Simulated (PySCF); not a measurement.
# HNO (SMILES N=O) at PBE0/STO-6G

What is the energy change on altering one bond length of HNO at PBE0/STO-6G? 

The calculation is run with PySCF 2.14.0.

11 further runs of the same task are left out: 11 set aside as unsound or not needed.

**1. The system as given**

HNO has 3 atoms, charge 0, and is taken as a singlet. SMILES: `N=O`. Geometry: relaxed at GFN2-xTB.

Bond lengths: N1–O2 1.201 Å, N1–H3 1.062 Å. Angles: O2–N1–H3 112.4°.

**2. The energy at PBE0/STO-6G**

File calc.py:

```python
# nitroxyl
from pyscf import gto, dft

molecule = gto.Mole()
molecule.atom = [
    ('N', (-0.275940, 0.297220, -0.114780)),
    ('O', (0.768580, 0.418030, 0.466150)),
    ('H', (-0.492640, -0.715240, -0.351380)),
]
molecule.basis = 'sto-6g'
molecule.spin = 0
molecule.verbose = 4
molecule.max_memory = 1860
molecule.build()

myscf = dft.RKS(molecule, xc='pbe0')
myscf.grids.level = 5
myscf.conv_tol = 1e-10
myscf.kernel()
if not myscf.converged:
    myscf = myscf.newton().run(myscf.mo_coeff, myscf.mo_occ)

energy = myscf.e_tot
print('Final energy', energy)
```

Command:

```sh
$ OMP_NUM_THREADS=1 python calc.py
```

Output:

```text
PySCF version 2.14.0

[INPUT] num. atoms = 3
[INPUT] num. electrons = 16
[INPUT] charge = 0
[INPUT] spin (= nelec alpha-beta = 2S) = 0
[INPUT] symmetry False subgroup None
[INPUT] Mole.unit = angstrom
[INPUT] Symbol           X                Y                Z      unit          X                Y                Z       unit  Magmom
[INPUT]  1 N     -0.275940000000   0.297220000000  -0.114780000000 AA   -0.521451026812   0.561664398743  -0.216902764578 Bohr   0.0
[INPUT]  2 O      0.768580000000   0.418030000000   0.466150000000 AA    1.452405704818   0.789962211852   0.880895832966 Bohr   0.0
[INPUT]  3 H     -0.492640000000  -0.715240000000  -0.351380000000 AA   -0.930954678006  -1.351607713334  -0.664011965650 Bohr   0.0

nuclear repulsion = 30.4051266832744
number of shells = 7
number of NR pGTOs = 66
number of NR cGTOs = 11
basis = sto-6g
ecp = {}

******** <class 'pyscf.dft.rks.RKS'> ********
method = RKS
initial guess = minao
damping factor = 0
level_shift factor = 0
DIIS = <class 'pyscf.scf.diis.CDIIS'>
diis_start_cycle = 1
diis_space = 8
diis_damp = 0
SCF conv_tol = 1e-10
SCF conv_tol_grad = None
SCF max_cycles = 50
direct_scf = True
direct_scf_tol = 1e-13
XC library pyscf.dft.libxc version 7.0.0
    S. Lehtola, C. Steigemann, M. J.T. Oliveira, and M. A.L. Marques.,  SoftwareX 7, 1–5 (2018)
XC functionals = pbe0
radial grids:
    Treutler-Ahlrichs [JCP 102, 346 (1995); DOI:10.1063/1.469408] (M4) radial grids

becke partition: Becke, JCP 88, 2547 (1988); DOI:10.1063/1.454033
pruning grids: <function nwchem_prune>
grids dens level: 5
symmetrized grids: False
atomic radii adjust function: <function treutler_atomic_radii_adjust>
small_rho_cutoff = 0
Set gradient conv threshold to 1e-05
Initial guess from minao.
tot grids = 108632
init E= -130.110810359349
  HOMO = -0.180016901398822  LUMO = -0.0845140436220067  gap/eV = 2.59877
cycle= 1 E= -129.756279878667  delta_E= 0.355  |g|= 0.433  |ddm|= 2.53
  HOMO = -0.0715231197121126  LUMO = 0.0548474755522875  gap/eV = 3.43872
cycle= 2 E= -129.582082581347  delta_E= 0.174  |g|= 0.91  |ddm|= 1.45
  HOMO = -0.141635103029928  LUMO = 0.0141196324327602  gap/eV = 4.23830
cycle= 3 E= -129.816160255841  delta_E= -0.234  |g|= 0.0162  |ddm|= 0.924
  HOMO = -0.147420694014891  LUMO = 0.0101656178557445  gap/eV = 4.28814
cycle= 4 E= -129.816245035472  delta_E= -8.48e-05  |g|= 0.00436  |ddm|= 0.0319
  HOMO = -0.146440696939841  LUMO = 0.011631659864547  gap/eV = 4.30137
cycle= 5 E= -129.816250883916  delta_E= -5.85e-06  |g|= 0.0012  |ddm|= 0.00663
  HOMO = -0.146521489218728  LUMO = 0.0115540809184385  gap/eV = 4.30146
cycle= 6 E= -129.816251255857  delta_E= -3.72e-07  |g|= 0.000185  |ddm|= 0.0012
  HOMO = -0.146521861384312  LUMO = 0.0115526833021273  gap/eV = 4.30143
cycle= 7 E= -129.816251264581  delta_E= -8.72e-09  |g|= 3.45e-06  |ddm|= 0.000192
  HOMO = -0.146522099484014  LUMO = 0.0115525180255612  gap/eV = 4.30143
cycle= 8 E= -129.816251264585  delta_E= -3.58e-12  |g|= 6.13e-07  |ddm|= 4.28e-06
  HOMO = -0.146522118016412  LUMO = 0.011552472659664  gap/eV = 4.30143
Extra cycle  E= -129.816251264585  delta_E= 5.68e-14  |g|= 1.15e-06  |ddm|= 1.67e-06
converged SCF energy = -129.816251264585
Final energy -129.8162512645846
```

Wall time 1.4 s (1 thread of Arm Neoverse V2, shared host); peak memory 0.15 GiB.

**3. The distorted shape**

File input.py:

```python
from pyscf import gto, dft

mol = gto.Mole()
mol.atom = '''
N      0.215646     4.005511     0.587884
O      2.189503     4.233809     1.685683
H     -0.930955    -1.351608    -0.664012
'''
mol.basis = 'sto-6g'
mol.unit = 'bohr'
mol.verbose = 4
mol.max_memory = 1860
mol.charge = 0
mol.spin = 0
mol.build()

mf = dft.UKS(mol, xc='pbe0')
mf.conv_tol = 1e-10
mf.grids.level = 5
mf.kernel()
if not mf.converged:
    mf = mf.newton().run(mf.mo_coeff, mf.mo_occ)
for _ in range(3):
    mo, _, stable, _ = mf.stability(return_status=True)
    if stable:
        break
    mf.kernel(mf.make_rdm1(mo, mf.mo_occ))

energy = mf.e_tot
print('E(%s) = %.9f' % ('PBE0', energy))
```

Command:

```sh
$ OMP_NUM_THREADS=1 python input.py
```

Output:

```text
PySCF version 2.14.0

[INPUT] num. atoms = 3
[INPUT] num. electrons = 16
[INPUT] charge = 0
[INPUT] spin (= nelec alpha-beta = 2S) = 0
[INPUT] symmetry False subgroup None
[INPUT] Mole.unit = bohr
[INPUT] Symbol           X                Y                Z      unit          X                Y                Z       unit  Magmom
[INPUT]  1 N      0.114114948826   2.119625139289   0.311094815464 AA    0.215646000000   4.005511000000   0.587884000000 Bohr   0.0
[INPUT]  2 O      1.158635090841   2.240435238188   0.892025028435 AA    2.189503000000   4.233809000000   1.685683000000 Bohr   0.0
[INPUT]  3 H     -0.492640170392  -0.715240151697  -0.351380018177 AA   -0.930955000000  -1.351608000000  -0.664012000000 Bohr   0.0

nuclear repulsion = 27.0877886046157
number of shells = 7
number of NR pGTOs = 66
number of NR cGTOs = 11
basis = sto-6g
ecp = {}

[... 35 lines left out ...]
[... the frontier-level lines of each cycle are left out ...]
[... 1 line left out ...]
[... 1 line left out ...]
[... 142 lines left out ...]
converged SCF energy = -129.732580093169  <S^2> = 0.99771875  2S+1 = 2.2340266
[... 2 lines left out ...]
E(PBE0) = -129.732580093
```

Run time: 7.2 s. Hardware: 1 thread of Arm Neoverse V2, shared host; peak memory 0.3 GiB.

**4. Summary of results**

Level: PBE0/STO-6G.

| quantity | value |
| --- | --- |
| first shape: total energy | -129.81625 Eh |
| first shape: dipole moment | 1.39 D |
| first shape: HOMO energy | -3.99 eV |
| first shape: LUMO energy | 0.31 eV |
| first shape: HOMO–LUMO gap | 4.30 eV |
| distorted shape: total energy | -129.73258 Eh |
| distorted shape: dipole moment | 0.34 D |
| distorted shape: HOMO energy | -3.85 eV |
| distorted shape: LUMO energy | -0.16 eV |
| distorted shape: HOMO–LUMO gap | 3.69 eV |
| distorted shape: ⟨S²⟩ | 0.998 |
| energy change with the N1–H3 bond stretched from 1.062 to 2.974 Å | 2.277 eV |

In words: With the N1–H3 bond stretched from 1.062 to 2.974 Å the energy rises by 2.28 eV (53 kcal/mol). The first shape isn't relaxed at this level, so the change isn't measured from a minimum. The minimal basis adds a large error of its own. ⟨S²⟩ (distorted shape) is 1.00 where a pure singlet has 0.00: the reference is spin-contaminated.
